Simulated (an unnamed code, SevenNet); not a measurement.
For 1T (CdI2-type) HfSe₂, the machine-learned potential SevenNet-0 (trained on PBE and PBE+U data) gives:

| Quantity | Value |
|---|---|
| lattice parameter a | 3.778 Å |
| lattice parameter c | 6.769 Å |

### Question
What does HSE06 (PAW; the unnamed code) give for the same quantities?

### Answer

- lattice constant a: 3.770 Å (shrinks by 0.2 %)
- lattice parameter c: 6.838 Å (rises by 1.0 %)

For comparison: lattice constant a 3.748 Å (measured, temperature not stated, no zero-point or thermal correction; as tabulated in Björkman (2014), arXiv:1406.2436); lattice parameter c 6.153 Å (measured, temperature not stated, zero-point anharmonic expansion removed (computed with revB86b-DF2); no thermal correction; as tabulated in Björkman (2014), arXiv:1406.2436).

Changes are worked out from the printed values.

Unless a cell is named, each level is at its own relaxed cell (SevenNet-0 27.89, HSE06 28.06 Å³/atom). The layers are so weakly held under HSE06 that its relaxation stopped slightly short: a pressure of 0.017 GPa remains, and a fit of pressure against volume puts the equilibrium at 28.37 Å³/atom. The fully relaxed c is thus longer than the value given, by an amount similar to its change from SevenNet-0.

Levels without +SOC leave out spin–orbit coupling, which shifts energies and cells of such heavy elements.

Caveats: the cell comes from a level without a dispersion term, which matters for the spacing of layers, chains or molecules (HSE06). The unnamed code's density-functional and Hartree–Fock values are scalar-relativistic unless marked +SOC, with PAW data made under PBE.
